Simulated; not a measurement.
# BH4 (doublet): the correlation ladder at distance B1–H5 = 1.692 Å, cc-pVDZ

Aim: climb from Hartree-Fock through coupled cluster and multireference methods for BH4 (doublet) at one geometry and basis, and see what each rung misses.

Method: cc-pVDZ, core rule «outside noble gas», up to 1 orbitals frozen; program: unnamed code, Gaussian basis.

Plan: UHF; CCSD(T) on ROHF; CCSD(T) on UHF; BCCD(T) on ROHF; CISD; CCSDT(Q) on ROHF; CCSDT(Q) on UHF; CISDTQ; CCSDTQ on ROHF; CCSDTQ on UHF; CASSCF and MRCISD+Q, 3 electrons in 3 orbitals; CASSCF and NEVPT2, 3 electrons in 3 orbitals; CASSCF and MRCISD+Q, 7 electrons in 8 orbitals; CASSCF and MRCISD+Q(relaxed), 7 electrons in 8 orbitals; CASSCF and NEVPT2, 7 electrons in 8 orbitals; Full CI.

6 further runs of the same task are left out: 6 for a known fault of the program.

## (1) The system

The geometry derives from a PBE0/def2-TZVP stationary point (not a proven minimum). One bond is set to the value named and the two fragments are kept rigid.

5 atoms, charge 0, spin multiplicity 2.

Atoms are counted from 1 here; the program's logs count them from 0.

Bond lengths: B1–H2 1.220 Å, B1–H3 1.220 Å, B1–H4 1.220 Å. Angles: H2–B1–H3 96.8°, H2–B1–H4 96.8°, H3–B1–H4 139.9°.

As a file:

| atom | x (Å) | y (Å) | z (Å) |
| --- | --- | --- | --- |
| B1 | -0.0111 | 0.0213 | 0.0211 |
| H2 | 0.4036 | 0.8338 | 0.8318 |
| H3 | -0.4354 | -0.7863 | 0.8316 |
| H4 | -0.4239 | 0.8300 | -0.7943 |
| H5 | 0.5746 | -1.1065 | -1.0959 |

In the tables R marks a restricted open-shell determinant and U an unrestricted one; 'pair' is the active space of 3 electrons in 3 orbitals; 'valence' is the active space of 7 electrons in 8 orbitals; energies count from the table's Hartree-Fock row.

## (2) UHF

in.yaml

```yaml
crystal:
  periodic: [false, false, false]
  atoms:
    - {symbol: B, position_ang: [-0.011087, 0.021349, 0.021145]}
    - {symbol: H, position_ang: [0.403598, 0.833844, 0.831798]}
    - {symbol: H, position_ang: [-0.435414, -0.786345, 0.831606]}
    - {symbol: H, position_ang: [-0.423899, 0.829995, -0.794298]}
    - {symbol: H, position_ang: [0.574637, -1.106480, -1.095902]}
basis:
  gaussian: {orbitals: cc-pVDZ}
magnetization: {spin_polarized: true, initial_magnetization: 1}
hamiltonian: {xc: hf}
output: {orbitals: {seedname: orbitals}}
```

Started as:

```bash
> dft run in.yaml --threads 1 --pin off --events-out ev --progress --plain --max-ram 3840MiB --backend cpu
```

Log:

```text
Functional definition: HF
  name "HF"
  cite "Fock, Z. Phys. 61, 126 (1930) doi:10.1007/BF01340294"
  parent pbe
  exchange = exact_x
  correlation = 0
302 factors; integrals over basis functions are off by at most 1.4e-3 eV
mean field evaluation 1: about -729.5889 eV, gradient 7.8e0 eV
mean field evaluation 2: about -729.5890 eV, gradient 7.8e0 eV
mean field evaluation 4: about -730.3486 eV, gradient 1.5e0 eV
mean field evaluation 8: about -730.5089 eV, gradient 1.9e-1 eV
mean field -730.51183285 eV, -26.8458146985 hartree, gradient 1.0e-5 eV, S^2 0.795847; 0 other end points of the search recorded, 0 dependent functions left out
reference -730.51183285 eV, -26.8458146985 hartree; 5, 4 occupied and 29, 30 virtual orbitals, 302 factors
Total energy: -730.51183285 eV, -26.8458146985 hartree
```

It took 0.13 s on 1 thread of AMD EPYC 7R13, shared host.

From the report: ⟨S²⟩ of the determinant 0.796 (pure doublet: 0.75).

## (3) CCSD(T) on ROHF

Changes to in.yaml since step 2:

```diff
@@ -10,4 +10,4 @@
   gaussian: {orbitals: cc-pVDZ}
-magnetization: {spin_polarized: true, initial_magnetization: 1}
-hamiltonian: {xc: hf}
-output: {orbitals: {seedname: orbitals}}
+magnetization: {spin_polarized: false, initial_magnetization: 1}
+correlation: {method: ccsd_t, electrons: outside_noble_gas}
+output: {forces: true}
```

Launched as before.

Log, shortened:

```text
Functional definition: HF
  name "HF"
  cite "Fock, Z. Phys. 61, 126 (1930) doi:10.1007/BF01340294"
  parent pbe
[...]
302 factors; integrals over basis functions are off by at most 1.4e-3 eV
[...]
mean field -730.34306665 eV, -26.8396126552 hartree, gradient 8.1e-6 eV, S^2 0.750000; 2 other end points of the search recorded, 0 dependent functions left out
determinant -730.34306665 eV, -26.8396126552 hartree, with singles and doubles -734.22307478 eV, -26.9822003238 hartree
determinant -727.53758217 eV, -26.7365130021 hartree, with singles and doubles -731.99309172 eV, -26.9002499578 hartree
1 core orbitals not correlated: weight in the atoms' cores, before any rotation towards them, 1.000 or more for the frozen orbitals, at most 0.000 for the correlated occupied ones
reference -730.34306665 eV, -26.8396126552 hartree; 4, 3 occupied and 29, 30 virtual orbitals, 302 factors
second order -2.89282006 eV of doubles, -0.06293264 eV of singles
cycle   1  -3.88106506 eV  change   -1.1e-3 eV  update   3.0e-3
[...]
cycle  11  -3.88502235 eV  change   -1.7e-6 eV  update   1.0e-6
perturbative correction -0.09117590 eV, -0.0033506526 hartree
[...]
Total energy: -734.31926491 eV, -26.9857352458 hartree
Atom 0 at    -0.011087     0.021349     0.021145 Å, force     0.052308    -0.318824    -0.316578 eV/Å
Atom 1 at     0.403598     0.833844     0.831798 Å, force     0.727081     0.094776     0.099368 eV/Å
Atom 2 at    -0.435414    -0.786345     0.831606 Å, force    -0.026852    -0.687485    -0.543124 eV/Å
Atom 3 at    -0.423899     0.829995    -0.794298 Å, force    -0.025851    -0.546984    -0.684456 eV/Å
Atom 4 at     0.574637    -1.106480    -1.095902 Å, force    -0.726685     1.458516     1.444791 eV/Å
Dipole moment:     0.041892    -0.046604    -0.046033 e Å
```

Run time: 1.2 s. Hardware: 1 thread of AMD EPYC 7R13, shared host.

From the report: correlation -3.9762 eV; T1 0.082; largest double amplitude 0.09.

## (4) CCSD(T) on UHF

Changes to in.yaml since step 3:

```diff
@@ -10,3 +10,3 @@
   gaussian: {orbitals: cc-pVDZ}
-magnetization: {spin_polarized: false, initial_magnetization: 1}
+magnetization: {spin_polarized: true, initial_magnetization: 1}
 correlation: {method: ccsd_t, electrons: outside_noble_gas}
```

Same command.

Log, shortened:

```text
Functional definition: HF
  name "HF"
  cite "Fock, Z. Phys. 61, 126 (1930) doi:10.1007/BF01340294"
  parent pbe
[...]
302 factors; integrals over basis functions are off by at most 1.4e-3 eV
[...]
mean field -730.51183285 eV, -26.8458146985 hartree, gradient 2.2e-6 eV, S^2 0.795848; 1 other end points of the search recorded, 0 dependent functions left out
determinant -730.51183285 eV, -26.8458146985 hartree, with singles and doubles -734.22638754 eV, -26.9823220657 hartree
determinant -728.09861902 eV, -26.7571307260 hartree, with singles and doubles -731.95575199 eV, -26.8988777483 hartree
1 core orbitals not correlated: weight in the atoms' cores, before any rotation towards them, 1.000 or more for the frozen orbitals, at most 0.000 for the correlated occupied ones
reference -730.51183285 eV, -26.8458146985 hartree; 4, 3 occupied and 29, 30 virtual orbitals, 302 factors
second order -2.87290291 eV of doubles, -0.00000000 eV of singles
cycle   1  -3.71496159 eV  change   -4.1e-4 eV  update   3.4e-3
[...]
cycle  11  -3.71838127 eV  change   -4.3e-7 eV  update   9.5e-7
perturbative correction -0.08791181 eV, -0.0032306995 hartree
[...]
Total energy: -734.31812593 eV, -26.9856933893 hartree
Atom 0 at    -0.011087     0.021349     0.021145 Å, force     0.039040    -0.298935    -0.296900 eV/Å
Atom 1 at     0.403598     0.833844     0.831798 Å, force     0.732008     0.091292     0.095939 eV/Å
Atom 2 at    -0.435414    -0.786345     0.831606 Å, force    -0.026009    -0.689094    -0.548987 eV/Å
Atom 3 at    -0.423899     0.829995    -0.794298 Å, force    -0.025038    -0.552861    -0.686025 eV/Å
Atom 4 at     0.574637    -1.106480    -1.095902 Å, force    -0.720001     1.449598     1.435972 eV/Å
Dipole moment:     0.042532    -0.047462    -0.046882 e Å
```

Wall time 1.5 s (1 thread of AMD EPYC 7R13, shared host).

From the report: ⟨S²⟩ of the determinant 0.796 (pure doublet: 0.75); correlation -3.8063 eV; T1 0.045; largest double amplitude 0.09.

## (5) BCCD(T) on ROHF

Changes to in.yaml since step 4:

```diff
@@ -10,4 +10,3 @@
   gaussian: {orbitals: cc-pVDZ}
-magnetization: {spin_polarized: true, initial_magnetization: 1}
-correlation: {method: ccsd_t, electrons: outside_noble_gas}
-output: {forces: true}
+magnetization: {spin_polarized: false, initial_magnetization: 1}
+correlation: {method: bccd_t, electrons: outside_noble_gas}
```

Launched as before.

Log, shortened:

```text
Functional definition: HF
  name "HF"
  cite "Fock, Z. Phys. 61, 126 (1930) doi:10.1007/BF01340294"
  parent pbe
[...]
302 factors; integrals over basis functions are off by at most 1.4e-3 eV
[...]
mean field -730.34306665 eV, -26.8396126552 hartree, gradient 8.1e-6 eV, S^2 0.750000; 2 other end points of the search recorded, 0 dependent functions left out
determinant -730.34306665 eV, -26.8396126552 hartree, with singles and doubles -734.22307478 eV, -26.9822003238 hartree
determinant -727.53758217 eV, -26.7365130021 hartree, with singles and doubles -731.99309172 eV, -26.9002499578 hartree
1 core orbitals not correlated: weight in the atoms' cores, before any rotation towards them, 1.000 or more for the frozen orbitals, at most 0.000 for the correlated occupied ones
reference -730.34306665 eV, -26.8396126552 hartree; 4, 3 occupied and 29, 30 virtual orbitals, 302 factors
second order -2.89282006 eV of doubles, -0.06293264 eV of singles
cycle   1  -3.91938357 eV  change   -3.9e-2 eV  update   2.8e-2
[...]
cycle  11  -3.88608066 eV  change   -6.0e-6 eV  update   7.6e-6
perturbative correction -0.09334607 eV, -0.0034304048 hartree
Total energy: -734.32249339 eV, -26.9858538902 hartree
```

Wall time 1.1 s (1 thread of AMD EPYC 7R13, shared host).

From the report: correlation -3.9794 eV; largest double amplitude 0.08.

## (6) CISD

Changes to in.yaml since step 5:

```diff
@@ -11,2 +11,2 @@
 magnetization: {spin_polarized: false, initial_magnetization: 1}
-correlation: {method: bccd_t, electrons: outside_noble_gas}
+correlation: {active_space: {ras: {orbitals: [3, 1, 29], electrons: 7, max_holes: 2, max_particles: 2}, fixed_orbitals: true}}
```

Same command.

Log:

```text
Functional definition: HF
  name "HF"
  cite "Fock, Z. Phys. 61, 126 (1930) doi:10.1007/BF01340294"
  parent pbe
  exchange = exact_x
  correlation = 0
302 factors; integrals over basis functions are off by at most 1.4e-3 eV
mean field evaluation 1: about -729.5539 eV, gradient 9.8e0 eV
mean field evaluation 2: about -729.5540 eV, gradient 9.8e0 eV
mean field evaluation 4: about -730.1333 eV, gradient 1.4e0 eV
mean field evaluation 8: about -730.2569 eV, gradient 8.6e-1 eV
mean field evaluation 16: about -728.6519 eV, gradient 4.8e0 eV
mean field -730.34306665 eV, -26.8396126552 hartree, gradient 8.1e-6 eV, S^2 0.750000; 1 other end points of the search recorded, 0 dependent functions left out
reference -730.34306665 eV, -26.8396126552 hartree; 5, 4 occupied and 29, 30 virtual orbitals, 302 factors
state -734.00521396 eV, -26.9741940865 hartree
Total energy: -734.00521396 eV, -26.9741940865 hartree
```

Run time: 0.5 s. Hardware: 1 thread of AMD EPYC 7R13, shared host.

From the report: 10,342 determinants.

## (7) CCSDT(Q) on ROHF

Changes to in.yaml since step 6:

```diff
@@ -11,2 +11,2 @@
 magnetization: {spin_polarized: false, initial_magnetization: 1}
-correlation: {active_space: {ras: {orbitals: [3, 1, 29], electrons: 7, max_holes: 2, max_particles: 2}, fixed_orbitals: true}}
+correlation: {method: ccsdt_q, electrons: outside_noble_gas}
```

The command is unchanged.

Log, shortened:

```text
Functional definition: HF
  name "HF"
  cite "Fock, Z. Phys. 61, 126 (1930) doi:10.1007/BF01340294"
  parent pbe
[...]
633 factors; integrals over basis functions are off by at most 1.8e-7 eV
[...]
mean field -730.34307488 eV, -26.8396129575 hartree, gradient 7.7e-6 eV, S^2 0.750000; 2 other end points of the search recorded, 0 dependent functions left out
determinant -730.34307488 eV, -26.8396129575 hartree, with singles and doubles -734.22307066 eV, -26.9822001726 hartree
determinant -727.53758917 eV, -26.7365132593 hartree, with singles and doubles -731.99308910 eV, -26.9002498618 hartree
1 core orbitals not correlated: weight in the atoms' cores, before any rotation towards them, 1.000 or more for the frozen orbitals, at most 0.000 for the correlated occupied ones
reference -730.34307488 eV, -26.8396129575 hartree; 4, 3 occupied and 29, 30 virtual orbitals, 633 factors
second order -2.89283755 eV of doubles, -0.06293275 eV of singles
cycle   1  -3.50208593 eV  change   -5.4e-1 eV  update   7.0e-2
[...]
cycle  19  -4.00447270 eV  change    2.4e-7 eV  update   8.5e-8
perturbative correction -0.00296781 eV, -0.0001090649 hartree
Total energy: -734.35051539 eV, -26.9868836798 hartree
```

Wall time 8 s (1 thread of AMD EPYC 7R13, shared host).

From the report: correlation -4.0074 eV; T1 0.088; largest double amplitude 0.11.

## (8) CCSDT(Q) on UHF

Changes to in.yaml since step 7:

```diff
@@ -10,3 +10,3 @@
   gaussian: {orbitals: cc-pVDZ}
-magnetization: {spin_polarized: false, initial_magnetization: 1}
+magnetization: {spin_polarized: true, initial_magnetization: 1}
 correlation: {method: ccsdt_q, electrons: outside_noble_gas}
```

Same command.

Log, shortened:

```text
Functional definition: HF
  name "HF"
  cite "Fock, Z. Phys. 61, 126 (1930) doi:10.1007/BF01340294"
  parent pbe
[...]
633 factors; integrals over basis functions are off by at most 1.8e-7 eV
[...]
mean field -730.51184139 eV, -26.8458150122 hartree, gradient 2.2e-6 eV, S^2 0.795848; 1 other end points of the search recorded, 0 dependent functions left out
determinant -730.51184139 eV, -26.8458150122 hartree, with singles and doubles -734.22638241 eV, -26.9823218769 hartree
determinant -728.09862794 eV, -26.7571310539 hartree, with singles and doubles -731.95573443 eV, -26.8988771028 hartree
1 core orbitals not correlated: weight in the atoms' cores, before any rotation towards them, 1.000 or more for the frozen orbitals, at most 0.000 for the correlated occupied ones
reference -730.51184139 eV, -26.8458150122 hartree; 4, 3 occupied and 29, 30 virtual orbitals, 633 factors
second order -2.87291998 eV of doubles, -0.00000000 eV of singles
cycle   1  -3.40906024 eV  change   -5.4e-1 eV  update   6.2e-2
[...]
cycle  19  -3.83568577 eV  change    3.9e-7 eV  update   1.2e-7
perturbative correction -0.00310299 eV, -0.0001140326 hartree
Total energy: -734.35063014 eV, -26.9868878969 hartree
```

Wall time 7 s (1 thread of AMD EPYC 7R13, shared host).

From the report: ⟨S²⟩ of the determinant 0.796 (pure doublet: 0.75); correlation -3.8388 eV; T1 0.052; largest double amplitude 0.10.

## (9) CISDTQ

Changes to in.yaml since step 8:

```diff
@@ -10,3 +10,3 @@
   gaussian: {orbitals: cc-pVDZ}
-magnetization: {spin_polarized: true, initial_magnetization: 1}
-correlation: {method: ccsdt_q, electrons: outside_noble_gas}
+magnetization: {spin_polarized: false, initial_magnetization: 1}
+correlation: {active_space: {ras: {orbitals: [3, 1, 29], electrons: 7, max_holes: 4, max_particles: 4}, fixed_orbitals: true}}
```

Started as:

```bash
> dft run in.yaml --threads 2 --pin off --events-out ev --progress --plain --max-ram 34560MiB --backend cuda --devices 0, --max-vram 37GiB
```

Log:

```text
Functional definition: HF
  name "HF"
  cite "Fock, Z. Phys. 61, 126 (1930) doi:10.1007/BF01340294"
  parent pbe
  exchange = exact_x
  correlation = 0
302 factors; integrals over basis functions are off by at most 1.4e-3 eV
mean field evaluation 1: about -729.5539 eV, gradient 9.8e0 eV
mean field evaluation 2: about -729.5540 eV, gradient 9.8e0 eV
mean field evaluation 4: about -730.1333 eV, gradient 1.4e0 eV
mean field evaluation 8: about -730.2572 eV, gradient 8.6e-1 eV
mean field evaluation 16: about -728.6519 eV, gradient 4.8e0 eV
mean field -730.34306665 eV, -26.8396126552 hartree, gradient 7.7e-6 eV, S^2 0.750000; 1 other end points of the search recorded, 0 dependent functions left out
reference -730.34306665 eV, -26.8396126552 hartree; 5, 4 occupied and 29, 30 virtual orbitals, 302 factors
state -734.34367202 eV, -26.9866321909 hartree
Total energy: -734.34367202 eV, -26.9866321909 hartree
```

Run time: 4.8 s. Hardware: 1 × H100 (card shared with other runs) with 2 threads of AMD EPYC 7R13, shared host; peak host memory 0.89 GiB.

From the report: 3,455,607 determinants.

## (10) CCSDTQ on ROHF

Changes to in.yaml since step 9:

```diff
@@ -11,2 +11,2 @@
 magnetization: {spin_polarized: false, initial_magnetization: 1}
-correlation: {active_space: {ras: {orbitals: [3, 1, 29], electrons: 7, max_holes: 4, max_particles: 4}, fixed_orbitals: true}}
+correlation: {method: ccsdtq, electrons: outside_noble_gas}
```

Same command.

Log, shortened:

```text
Functional definition: HF
  name "HF"
  cite "Fock, Z. Phys. 61, 126 (1930) doi:10.1007/BF01340294"
  parent pbe
[...]
633 factors; integrals over basis functions are off by at most 1.8e-7 eV
[...]
mean field -730.34307488 eV, -26.8396129575 hartree, gradient 7.8e-6 eV, S^2 0.750000; 2 other end points of the search recorded, 0 dependent functions left out
determinant -730.34307488 eV, -26.8396129575 hartree, with singles and doubles -734.22306837 eV, -26.9822000883 hartree
determinant -727.53758917 eV, -26.7365132593 hartree, with singles and doubles -731.99308858 eV, -26.9002498424 hartree
1 core orbitals not correlated: weight in the atoms' cores, before any rotation towards them, 1.000 or more for the frozen orbitals, at most 0.000 for the correlated occupied ones
reference -730.34307488 eV, -26.8396129575 hartree; 4, 3 occupied and 29, 30 virtual orbitals, 633 factors
second order -2.89283755 eV of doubles, -0.06293275 eV of singles
cycle   1  -3.50208725 eV  change   -5.4e-1 eV  update   7.0e-2
[...]
cycle  17  -4.00811718 eV  change    4.3e-8 eV  update   3.8e-7
Total energy: -734.35119206 eV, -26.9869085470 hartree
```

It took 13 s on 1 × H100 (card shared with other runs) with 2 threads of AMD EPYC 7R13, shared host; peak host memory 0.85 GiB.

From the report: correlation -4.0081 eV; T1 0.089; largest double amplitude 0.11.

## (11) CCSDTQ on UHF

Changes to in.yaml since step 10:

```diff
@@ -10,3 +10,3 @@
   gaussian: {orbitals: cc-pVDZ}
-magnetization: {spin_polarized: false, initial_magnetization: 1}
+magnetization: {spin_polarized: true, initial_magnetization: 1}
 correlation: {method: ccsdtq, electrons: outside_noble_gas}
```

The command is unchanged.

Log, shortened:

```text
Functional definition: HF
  name "HF"
  cite "Fock, Z. Phys. 61, 126 (1930) doi:10.1007/BF01340294"
  parent pbe
[...]
633 factors; integrals over basis functions are off by at most 1.8e-7 eV
[...]
mean field -730.51184139 eV, -26.8458150122 hartree, gradient 2.2e-6 eV, S^2 0.795848; 1 other end points of the search recorded, 0 dependent functions left out
determinant -730.51184139 eV, -26.8458150122 hartree, with singles and doubles -734.22638183 eV, -26.9823218558 hartree
determinant -728.09862794 eV, -26.7571310539 hartree, with singles and doubles -731.95572826 eV, -26.8988768762 hartree
1 core orbitals not correlated: weight in the atoms' cores, before any rotation towards them, 1.000 or more for the frozen orbitals, at most 0.000 for the correlated occupied ones
reference -730.51184139 eV, -26.8458150122 hartree; 4, 3 occupied and 29, 30 virtual orbitals, 633 factors
second order -2.87291998 eV of doubles, -0.00000000 eV of singles
cycle   1  -3.40906154 eV  change   -5.4e-1 eV  update   6.2e-2
[...]
cycle  19  -3.83945200 eV  change    6.0e-7 eV  update   5.5e-7
Total energy: -734.35129338 eV, -26.9869122706 hartree
```

Run time: 19 s. Hardware: 1 × H100 (card shared with other runs) with 2 threads of AMD EPYC 7R13, shared host; peak host memory 0.86 GiB.

From the report: ⟨S²⟩ of the determinant 0.796 (pure doublet: 0.75); correlation -3.8395 eV; T1 0.052; largest double amplitude 0.10.

## (12) CASSCF and MRCISD+Q, 3 electrons in 3 orbitals

Changes to in.yaml since step 11:

```diff
@@ -10,3 +10,3 @@
   gaussian: {orbitals: cc-pVDZ}
-magnetization: {spin_polarized: true, initial_magnetization: 1}
-correlation: {method: ccsdtq, electrons: outside_noble_gas}
+magnetization: {spin_polarized: false, initial_magnetization: 1}
+correlation: {method: fic_mrcisd_q, electrons: outside_noble_gas, active_space: {window: {electrons: 3, orbitals: 3}}}
```

Started as:

```bash
> dft run in.yaml --threads 1 --pin off --events-out ev --progress --plain --max-ram 3840MiB --backend cpu
```

Log, shortened:

```text
Functional definition: HF
  name "HF"
  cite "Fock, Z. Phys. 61, 126 (1930) doi:10.1007/BF01340294"
  parent pbe
[...]
302 factors; integrals over basis functions are off by at most 1.4e-3 eV
[...]
mean field -730.34306665 eV, -26.8396126552 hartree, gradient 8.1e-6 eV, S^2 0.750000; 1 other end points of the search recorded, 0 dependent functions left out
reference -730.34306665 eV, -26.8396126552 hartree; 5, 4 occupied and 29, 30 virtual orbitals, 302 factors
state -730.76036087 eV, -26.8549479347 hartree
contracted CI cycle   1: correlation 0.00000000 eV, 0.0000000000 hartree, residual 1.45e1 eV
contracted CI cycle   2: correlation -3.27598504 eV, -0.1203902297 hartree, residual 2.21e0 eV
contracted CI cycle   3: correlation -3.36574106 eV, -0.1236887025 hartree, residual 5.97e-1 eV
contracted CI cycle   4: correlation -3.37292434 eV, -0.1239526831 hartree, residual 1.79e-1 eV
contracted CI cycle   5: correlation -3.37354395 eV, -0.1239754536 hartree, residual 5.62e-2 eV
contracted CI cycle   6: correlation -3.37360506 eV, -0.1239776992 hartree, residual 1.97e-2 eV
contracted CI cycle   7: correlation -3.37361238 eV, -0.1239779682 hartree, residual 6.92e-3 eV
contracted CI cycle   8: correlation -3.37361333 eV, -0.1239780030 hartree, residual 2.37e-3 eV
contracted CI cycle   9: correlation -3.37361344 eV, -0.1239780072 hartree, residual 7.42e-4 eV
state -730.76036087 eV, -26.8549479347 hartree; corrected -734.35641194 eV, -26.9871003741 hartree
Total energy: -734.35641194 eV, -26.9871003741 hartree
```

Run time: 0.45 s. Hardware: 1 thread of AMD EPYC 7R13, shared host.

From the report: 9 determinants; active occupations 1.96, 1.00, 0.04.

[end of part 1 of 2]
